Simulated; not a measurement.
# AlH4 (doublet): correlated methods under varied settings at distance H2–H3 = 1.232 Å

Aim: run AlH4 (doublet) at one geometry under a spread of methods and options, and see what each costs and gives.

The runs use an electronic-structure code, Gaussian basis; the settings change from run to run.

27 further runs of the same task are left out: 8 for a known fault of the program, 4 for a mislabelled method, 10 that didn't finish, 5 set aside as unsound or not needed.

### 1 What is computed

The geometry derives from a PBE0/def2-TZVP stationary point (not a proven minimum). One bond is set to the value named and the two fragments are kept rigid.

5 atoms, charge 0, spin multiplicity 2.

Atoms are counted from 1 here; the program's logs count them from 0.

Bond lengths: Al1–H4 1.595 Å, Al1–H5 1.595 Å. Angles: H4–Al1–H5 120.0°.

### 2 MRCISD+Q(3,2)/STO-3G

Contents of in.yaml:

```yaml
crystal:
  periodic: [false, false, false]
  atoms:
    - {symbol: Al, position_ang: [-0.044748, 0.000358, -0.132188]}
    - {symbol: H, position_ang: [0.463841, 0.002013, 1.986352]}
    - {symbol: H, position_ang: [-0.767133, -0.015200, 1.939120]}
    - {symbol: H, position_ang: [0.748420, 1.383521, -0.188217]}
    - {symbol: H, position_ang: [0.752731, -1.379918, -0.198710]}
basis:
  gaussian: {orbitals: STO-3G, fitting: {mean_field: def2-universal-jkfit}}
magnetization: {spin_polarized: false, initial_magnetization: 1}
correlation: {method: fic_mrcisd_q, electrons: valence, active_space: {window: {electrons: 3, orbitals: 2}}}
```

The run is started by

```bash
$ dft run in.yaml --threads 1 --pin off --events-out ev --progress --plain --max-ram 2393MiB
```

Standard output:

```text
Functional definition: HF
  name "HF"
  cite "Fock, Z. Phys. 61, 126 (1930) doi:10.1007/BF01340294"
  parent pbe
  exchange = exact_x
  correlation = 0
200 factors; integrals over basis functions are off by at most 7.0e-3 eV
mean field evaluation 1: about -6558.7834 eV, gradient 1.0e1 eV
mean field evaluation 2: about -6559.6990 eV, gradient 2.9e0 eV
mean field evaluation 4: about -6559.8410 eV, gradient 2.2e-1 eV
mean field -6559.84149333 eV, -241.0697284595 hartree, gradient 1.3e-6 eV, S^2 0.750000; 0 other end points of the search recorded, 0 dependent functions left out
reference -6559.84149333 eV, -241.0697284595 hartree; 9, 8 occupied and 4, 5 virtual orbitals, 200 factors
state -6559.84149333 eV, -241.0697284595 hartree
contracted CI cycle   1: correlation 0.00000000 eV, 0.0000000000 hartree, residual 8.06e0 eV
contracted CI cycle   2: correlation -2.23115903 eV, -0.0819935819 hartree, residual 1.52e0 eV
contracted CI cycle   3: correlation -2.30593171 eV, -0.0847414272 hartree, residual 3.63e-1 eV
contracted CI cycle   4: correlation -2.31028744 eV, -0.0849014973 hartree, residual 1.02e-1 eV
contracted CI cycle   5: correlation -2.31077121 eV, -0.0849192758 hartree, residual 4.56e-2 eV
contracted CI cycle   6: correlation -2.31087750 eV, -0.0849231818 hartree, residual 2.03e-2 eV
contracted CI cycle   7: correlation -2.31089640 eV, -0.0849238761 hartree, residual 8.19e-3 eV
contracted CI cycle   8: correlation -2.31089913 eV, -0.0849239765 hartree, residual 2.77e-3 eV
contracted CI cycle   9: correlation -2.31089939 eV, -0.0849239861 hartree, residual 8.00e-4 eV
state -6559.84149333 eV, -241.0697284595 hartree; corrected -6562.36187131 eV, -241.1623506419 hartree
WARN: 1 active orbitals are nearly empty or full. The corrections depend on them more than the energy does, and are more stable in an active space without them
Total energy: -6562.36187131 eV, -241.1623506419 hartree
```

It took 0.18 s on 1 thread of Arm Neoverse V1, shared host.

From the report: 2 determinants; active occupations 2.00, 1.00. The report marks this result as in doubt.

### 3 MRCISD+Q(relaxed)(3,4)/6-31G

in.yaml: that of step 2 with these lines changed.

```diff
@@ -9,4 +9,5 @@
 basis:
-  gaussian: {orbitals: STO-3G, fitting: {mean_field: def2-universal-jkfit}}
+  gaussian: {orbitals: 6-31G}
 magnetization: {spin_polarized: false, initial_magnetization: 1}
-correlation: {method: fic_mrcisd_q, electrons: valence, active_space: {window: {electrons: 3, orbitals: 2}}}
+correlation: {method: fic_mrcisd_q_relaxed, electrons: outside_noble_gas, active_space: {window: {electrons: 3, orbitals: 4}}}
+accuracy: high
```

Launched as before.

Standard output, cut to the lines that bear on the results:

```text
Functional definition: HF
  name "HF"
  cite "Fock, Z. Phys. 61, 126 (1930) doi:10.1007/BF01340294"
  parent pbe
[...]
484 factors; integrals over basis functions are off by at most 2.3e-9 eV
[...]
mean field -6640.68086445 eV, -244.0405205535 hartree, gradient 2.6e-8 eV, S^2 0.750000; 0 other end points of the search recorded, 0 dependent functions left out
reference -6640.68086445 eV, -244.0405205535 hartree; 9, 8 occupied and 12, 13 virtual orbitals, 484 factors
state -6641.70856432 eV, -244.0782878268 hartree
contracted CI cycle   1: correlation 0.00000000 eV, 0.0000000000 hartree, residual 7.08e0 eV
contracted CI cycle   2: correlation -1.22137710 eV, -0.0448847805 hartree, residual 1.45e0 eV
contracted CI cycle   3: correlation -1.28025354 eV, -0.0470484499 hartree, residual 6.40e-1 eV
contracted CI cycle   4: correlation -1.29061942 eV, -0.0474293889 hartree, residual 2.49e-1 eV
[...]
contracted CI cycle  11: correlation -1.29345441 eV, -0.0475335728 hartree, residual 1.26e-3 eV
contracted CI cycle  12: correlation -1.29345445 eV, -0.0475335745 hartree, residual 4.70e-4 eV
contracted CI cycle  13: correlation -1.29345446 eV, -0.0475335747 hartree, residual 2.03e-4 eV
contracted CI cycle  14: correlation -1.29345446 eV, -0.0475335748 hartree, residual 1.04e-4 eV
contracted CI cycle  15: correlation -1.29345446 eV, -0.0475335748 hartree, residual 5.23e-5 eV
contracted CI cycle  16: correlation -1.29345446 eV, -0.0475335748 hartree, residual 2.74e-5 eV
contracted CI cycle  17: correlation -1.29345446 eV, -0.0475335748 hartree, residual 1.22e-5 eV
contracted CI cycle  18: correlation -1.29345446 eV, -0.0475335748 hartree, residual 5.17e-6 eV
contracted CI cycle  19: correlation -1.29345446 eV, -0.0475335748 hartree, residual 2.33e-6 eV
state -6641.70856432 eV, -244.0782878268 hartree; corrected -6643.05892398 eV, -244.1279126290 hartree
Total energy: -6643.05892398 eV, -244.1279126290 hartree
```

Run time: 0.66 s. Hardware: 1 thread of Arm Neoverse V1, shared host.

From the report: 24 determinants; active occupations 1.91, 1.00, 0.08, 0.01.

### 4 CCSDT on ROHF/6-31G

in.yaml: that of step 3 with these lines changed.

```diff
@@ -11,3 +11,3 @@
 magnetization: {spin_polarized: false, initial_magnetization: 1}
-correlation: {method: fic_mrcisd_q_relaxed, electrons: outside_noble_gas, active_space: {window: {electrons: 3, orbitals: 4}}}
-accuracy: high
+correlation: {method: ccsdt, electrons: valence}
+scf: {lower_state_search: off}
```

Launched as before.

Standard output, cut to the lines that bear on the results:

```text
Functional definition: HF
  name "HF"
  cite "Fock, Z. Phys. 61, 126 (1930) doi:10.1007/BF01340294"
  parent pbe
[...]
466 factors; integrals over basis functions are off by at most 4.6e-8 eV
[...]
mean field -6640.68086444 eV, -244.0405205529 hartree, gradient 2.6e-6 eV, S^2 0.750000; 0 other end points of the search recorded, 0 dependent functions left out
5 core orbitals not correlated: weight in the atoms' cores, before any rotation towards them, 1.000 or more for the frozen orbitals, at most 0.000 for the correlated occupied ones
reference -6640.68086444 eV, -244.0405205529 hartree; 4, 3 occupied and 12, 13 virtual orbitals, 466 factors
second order -1.52679989 eV of doubles, -0.01390653 eV of singles
cycle   1  -2.01313347 eV  change   -4.7e-1 eV  update   7.2e-2
[...]
cycle  16  -2.37413725 eV  change   -4.8e-7 eV  update   3.4e-7
Total energy: -6643.05500169 eV, -244.1277684876 hartree
Checks for a lower state left out: stability, starts, cluster_reference, orbital_swaps, neighbouring_geometries, increment
```

Wall time 0.57 s (1 thread of Arm Neoverse V1, shared host).

From the report: correlation -2.3741 eV; T1 0.019; largest double amplitude 0.06.

### 5 CCSD on UHF/def2-mTZVP

in.yaml: that of step 4 with these lines changed.

```diff
@@ -9,5 +9,6 @@
 basis:
-  gaussian: {orbitals: 6-31G}
-magnetization: {spin_polarized: false, initial_magnetization: 1}
-correlation: {method: ccsdt, electrons: valence}
-scf: {lower_state_search: off}
+  gaussian: {orbitals: def2-mTZVP, fitting: {mean_field: def2-universal-jkfit}}
+magnetization: {spin_polarized: true, initial_magnetization: 1}
+hamiltonian: {pseudopotentials: {relativity: none}}
+correlation: {method: ccsd, electrons: all}
+accuracy: high
```

Launched as before.

Standard output, cut to the lines that bear on the results:

```text
Functional definition: HF
  name "HF"
  cite "Fock, Z. Phys. 61, 126 (1930) doi:10.1007/BF01340294"
  parent pbe
[...]
200 factors; integrals over basis functions are off by at most 8.9e-1 eV
[...]
mean field -6641.83797399 eV, -244.0830435445 hartree, gradient 2.2e-8 eV, S^2 0.830835; 1 other end points of the search recorded, 0 dependent functions left out
determinant -6641.83797399 eV, -244.0830435445 hartree, with singles and doubles -6646.38865321 eV, -244.2502779213 hartree
determinant -6638.64878590 eV, -243.9658430440 hartree, with singles and doubles -6643.26608852 eV, -244.1355257854 hartree
reference -6641.83797399 eV, -244.0830435445 hartree; 9, 8 occupied and 25, 26 virtual orbitals, 200 factors
second order -3.62949766 eV of doubles, -0.00000000 eV of singles
cycle   1  -4.55081190 eV  change   -1.3e-4 eV  update   1.2e-3
[...]
cycle  19  -4.55151127 eV  change   2.7e-10 eV  update   1.1e-9
Total energy: -6646.38948526 eV, -244.2503084987 hartree
```

It took 1.5 s on 1 thread of Arm Neoverse V1, shared host.

From the report: ⟨S²⟩ of the determinant 0.831 (pure doublet: 0.75); correlation -4.5515 eV; T1 0.026; largest double amplitude 0.06.

### 6 CCSD on UHF/6-31G

in.yaml: that of step 5 with these lines changed.

```diff
@@ -9,6 +9,4 @@
 basis:
-  gaussian: {orbitals: def2-mTZVP, fitting: {mean_field: def2-universal-jkfit}}
+  gaussian: {orbitals: 6-31G}
 magnetization: {spin_polarized: true, initial_magnetization: 1}
-hamiltonian: {pseudopotentials: {relativity: none}}
-correlation: {method: ccsd, electrons: all}
-accuracy: high
+correlation: {method: ccsd, electrons: valence}
```

Same command.

Standard output, cut to the lines that bear on the results:

```text
Functional definition: HF
  name "HF"
  cite "Fock, Z. Phys. 61, 126 (1930) doi:10.1007/BF01340294"
  parent pbe
[...]
266 factors; integrals over basis functions are off by at most 7.4e-4 eV
[...]
mean field -6640.75834661 eV, -244.0433679702 hartree, gradient 1.8e-6 eV, S^2 0.823511; 1 other end points of the search recorded, 0 dependent functions left out
determinant -6640.75834661 eV, -244.0433679702 hartree, with singles and doubles -6643.00989701 eV, -244.1261109213 hartree
determinant -6637.45099787 eV, -243.9218251460 hartree, with singles and doubles -6639.75659974 eV, -244.0065544518 hartree
5 core orbitals not correlated: weight in the atoms' cores, before any rotation towards them, 1.000 or more for the frozen orbitals, at most 0.000 for the correlated occupied ones
reference -6640.75834661 eV, -244.0433679702 hartree; 4, 3 occupied and 12, 13 virtual orbitals, 266 factors
second order -1.41211966 eV of doubles, -0.00000000 eV of singles
cycle   1  -2.25174618 eV  change   -2.0e-4 eV  update   9.5e-4
[...]
cycle   7  -2.25209300 eV  change   -6.5e-6 eV  update   6.7e-6
Total energy: -6643.01043961 eV, -244.1261308616 hartree
```

Run time: 0.33 s. Hardware: 1 thread of Arm Neoverse V1, shared host.

From the report: ⟨S²⟩ of the determinant 0.824 (pure doublet: 0.75); correlation -2.2521 eV; T1 0.037; largest double amplitude 0.06.

### 7 NEVPT4(SD)(1,4)/6-31G

in.yaml: that of step 6 with these lines changed.

```diff
@@ -10,3 +10,3 @@
   gaussian: {orbitals: 6-31G}
-magnetization: {spin_polarized: true, initial_magnetization: 1}
-correlation: {method: ccsd, electrons: valence}
+magnetization: {spin_polarized: false, initial_magnetization: 1}
+correlation: {method: fic_nevpt4_sd, electrons: outside_noble_gas, active_space: {window: {electrons: 1, orbitals: 4}, states: [{multiplicity: 2, weights: [1, 1, 0.5]}]}}
```

Same command.

Standard output, cut to the lines that bear on the results:

```text
Functional definition: HF
  name "HF"
  cite "Fock, Z. Phys. 61, 126 (1930) doi:10.1007/BF01340294"
  parent pbe
[...]
466 factors; integrals over basis functions are off by at most 4.6e-8 eV
[...]
mean field -6640.68086444 eV, -244.0405205529 hartree, gradient 2.6e-6 eV, S^2 0.750000; 0 other end points of the search recorded, 0 dependent functions left out
reference -6640.68086444 eV, -244.0405205529 hartree; 9, 8 occupied and 12, 13 virtual orbitals, 466 factors
state -6640.61021833 eV, -244.0379243564 hartree
state -6637.09970389 eV, -243.9089153300 hartree
state -6636.68014042 eV, -243.8934966570 hartree
state -6640.61021833 eV, -244.0379243564 hartree; corrected -6642.87540535 eV, -244.1211684440 hartree
state -6637.09970389 eV, -243.9089153300 hartree; corrected -6639.63444652 eV, -244.0020654038 hartree
state -6636.68014042 eV, -243.8934966570 hartree; corrected -6639.21684638 eV, -243.9867188815 hartree
WARN: 1 active orbitals are nearly empty or full. The corrections depend on them more than the energy does, and are more stable in an active space without them
Total energy: -6640.84731002 eV, -244.0466373154 hartree
```

Run time: 0.42 s. Hardware: 1 thread of Arm Neoverse V1, shared host.

From the report: 4 determinants; active occupations (of the averaged states) 0.40, 0.40, 0.20, 0.00. The report marks this result as in doubt.

### 8 HF/6-31G

in.yaml: that of step 7 with these lines changed.

```diff
@@ -11,2 +11,4 @@
 magnetization: {spin_polarized: false, initial_magnetization: 1}
-correlation: {method: fic_nevpt4_sd, electrons: outside_noble_gas, active_space: {window: {electrons: 1, orbitals: 4}, states: [{multiplicity: 2, weights: [1, 1, 0.5]}]}}
+hamiltonian: {xc: hf}
+accuracy: high
+output: {orbitals: {seedname: orbitals}}
```

Same command.

Standard output:

```text
Functional definition: HF
  name "HF"
  cite "Fock, Z. Phys. 61, 126 (1930) doi:10.1007/BF01340294"
  parent pbe
  exchange = exact_x
  correlation = 0
484 factors; integrals over basis functions are off by at most 2.3e-9 eV
mean field evaluation 1: about -6640.1713 eV, gradient 7.1e0 eV
mean field evaluation 2: about -6640.1748 eV, gradient 7.1e0 eV
mean field evaluation 4: about -6640.6728 eV, gradient 4.7e-1 eV
mean field evaluation 8: about -6640.6809 eV, gradient 5.1e-3 eV
mean field -6640.68086445 eV, -244.0405205535 hartree, gradient 2.6e-8 eV, S^2 0.750000; 0 other end points of the search recorded, 0 dependent functions left out
reference -6640.68086445 eV, -244.0405205535 hartree; 9, 8 occupied and 12, 13 virtual orbitals, 484 factors
Total energy: -6640.68086445 eV, -244.0405205535 hartree
```

Wall time 0.18 s (1 thread of Arm Neoverse V1, shared host).

### 9 MRCISD+Q(relaxed)(1,2)/6-31G

in.yaml: that of step 8 with these lines changed.

```diff
@@ -9,6 +9,4 @@
 basis:
-  gaussian: {orbitals: 6-31G}
+  gaussian: {orbitals: 6-31G, fitting: {mean_field: def2-universal-jkfit}}
 magnetization: {spin_polarized: false, initial_magnetization: 1}
-hamiltonian: {xc: hf}
-accuracy: high
-output: {orbitals: {seedname: orbitals}}
+correlation: {method: fic_mrcisd_q_relaxed, electrons: outside_noble_gas, active_space: {window: {electrons: 1, orbitals: 2}}}
```

Launched as before.

Standard output, cut to the lines that bear on the results:

```text
Functional definition: HF
  name "HF"
  cite "Fock, Z. Phys. 61, 126 (1930) doi:10.1007/BF01340294"
  parent pbe
[...]
200 factors; integrals over basis functions are off by at most 1.2e-1 eV
[...]
mean field -6640.68153778 eV, -244.0405452978 hartree, gradient 1.5e-6 eV, S^2 0.750000; 0 other end points of the search recorded, 0 dependent functions left out
reference -6640.68153778 eV, -244.0405452978 hartree; 9, 8 occupied and 12, 13 virtual orbitals, 200 factors
state -6640.68153778 eV, -244.0405452978 hartree
contracted CI cycle   1: correlation 0.00000000 eV, 0.0000000000 hartree, residual 8.95e0 eV
contracted CI cycle   2: correlation -2.10007792 eV, -0.0771764399 hartree, residual 1.92e0 eV
contracted CI cycle   3: correlation -2.22044707 eV, -0.0815999249 hartree, residual 4.93e-1 eV
contracted CI cycle   4: correlation -2.22800374 eV, -0.0818776271 hartree, residual 1.43e-1 eV
contracted CI cycle   5: correlation -2.22867280 eV, -0.0819022147 hartree, residual 4.41e-2 eV
contracted CI cycle   6: correlation -2.22873622 eV, -0.0819045456 hartree, residual 1.24e-2 eV
contracted CI cycle   7: correlation -2.22874144 eV, -0.0819047374 hartree, residual 4.44e-3 eV
contracted CI cycle   8: correlation -2.22874208 eV, -0.0819047609 hartree, residual 1.66e-3 eV
contracted CI cycle   9: correlation -2.22874217 eV, -0.0819047640 hartree, residual 6.41e-4 eV
state -6640.68153778 eV, -244.0405452978 hartree; corrected -6643.09544292 eV, -244.1292546756 hartree
WARN: 1 active orbitals are nearly empty or full. The corrections depend on them more than the energy does, and are more stable in an active space without them
Total energy: -6643.09544292 eV, -244.1292546756 hartree
```

Wall time 0.27 s (1 thread of Arm Neoverse V1, shared host).

From the report: 2 determinants; active occupations 1.00, 0.00. The report marks this result as in doubt.

### 10 BCCD/STO-3G

in.yaml: that of step 9 with these lines changed.

```diff
@@ -9,4 +9,5 @@
 basis:
-  gaussian: {orbitals: 6-31G, fitting: {mean_field: def2-universal-jkfit}}
+  gaussian: {orbitals: STO-3G}
 magnetization: {spin_polarized: false, initial_magnetization: 1}
-correlation: {method: fic_mrcisd_q_relaxed, electrons: outside_noble_gas, active_space: {window: {electrons: 1, orbitals: 2}}}
+hamiltonian: {xc: {name: r2SCAN}}
+correlation: {method: bccd, electrons: valence}
```

The command is unchanged.

Standard output, cut to the lines that bear on the results:

```text
Functional definition: r2SCAN
  name "r2SCAN"
  cite "Furness, Kaplan, Ning, Perdew & Sun, J. Phys. Chem. Lett. 11, 8208 (2020) doi:10.1021/acs.jpclett.0c02405"
  cite "Furness, Kaplan, Ning, Perdew & Sun, J. Phys. Chem. Lett. 11, 9248 (2020) doi:10.1021/acs.jpclett.0c03077"
  parent r2scan
[...]
142 factors; integrals over basis functions are off by at most 3.9e-5 eV
[...]
mean field -6575.25886604 eV, -241.6363064565 hartree, gradient 3.0e-6 eV, S^2 0.750000; 0 other end points of the search recorded, 0 dependent functions left out
5 core orbitals not correlated: weight in the atoms' cores, before any rotation towards them, 0.999 or more for the frozen orbitals, at most 0.000 for the correlated occupied ones
reference -6559.48271958 eV, -241.0565437676 hartree; 4, 3 occupied and 4, 5 virtual orbitals, 142 factors
second order -1.47150973 eV of doubles, -0.14909825 eV of singles
cycle   1  -2.29497619 eV  change   -6.7e-1 eV  update   9.3e-2
[...]
cycle  12  -2.70920573 eV  change    9.8e-7 eV  update   4.8e-6
Total energy: -6562.19192532 eV, -241.1561052419 hartree
```

Wall time 1.3 s (1 thread of Arm Neoverse V1, shared host).

From the report: correlation -2.7092 eV; largest double amplitude 0.11.

### 11 All runs side by side

Where basis and cores are those of an earlier FCI/6-31G run (-6643.0560 eV), and the state is the same kind, the miss against it is given. † marks a result that the program doubts.

```csv
level,correlated,functions,energy (eV),from FCI (meV),time
"MRCISD+Q(3,2)/STO-3G †",valence,13,-6562.3619,,0.18 s
"MRCISD+Q(relaxed)(3,4)/6-31G",outside noble gas,21,-6643.0589,-3.0,0.66 s
CCSDT on ROHF/6-31G,valence,21,-6643.0550,1.0,0.57 s
CCSD on UHF/def2-mTZVP,all,34,-6646.3895,,1.5 s
CCSD on UHF/6-31G,valence,21,-6643.0104,45.5,0.33 s
"NEVPT4(SD)(1,4)/6-31G (mean of several states) †",outside noble gas,21,-6640.8473,,0.42 s
HF/6-31G,,21,-6640.6809,2375.1,0.18 s
"MRCISD+Q(relaxed)(1,2)/6-31G †",outside noble gas,21,-6643.0954,-39.5,0.27 s
BCCD/STO-3G (on r2SCAN orbitals),valence,13,-6562.1919,,1.3 s
```

### 12 Outcome

```
quantity                           value
    runs                               9
quickest  MRCISD+Q(3,2)/STO-3G †, 0.18 s
 slowest   CCSD on UHF/def2-mTZVP, 1.5 s
```

In words: Total energies in different bases, with other cores or another treatment of relativity can't be set against each other. CCSD on UHF/def2-mTZVP took 9 times as long as MRCISD+Q(3,2)/STO-3G †; the jobs differ in more than the method. Among the correlated runs with a miss given, it spans -39 to +46 meV. Hartree-Fock, CASSCF and CASCI lack dynamic correlation by design.
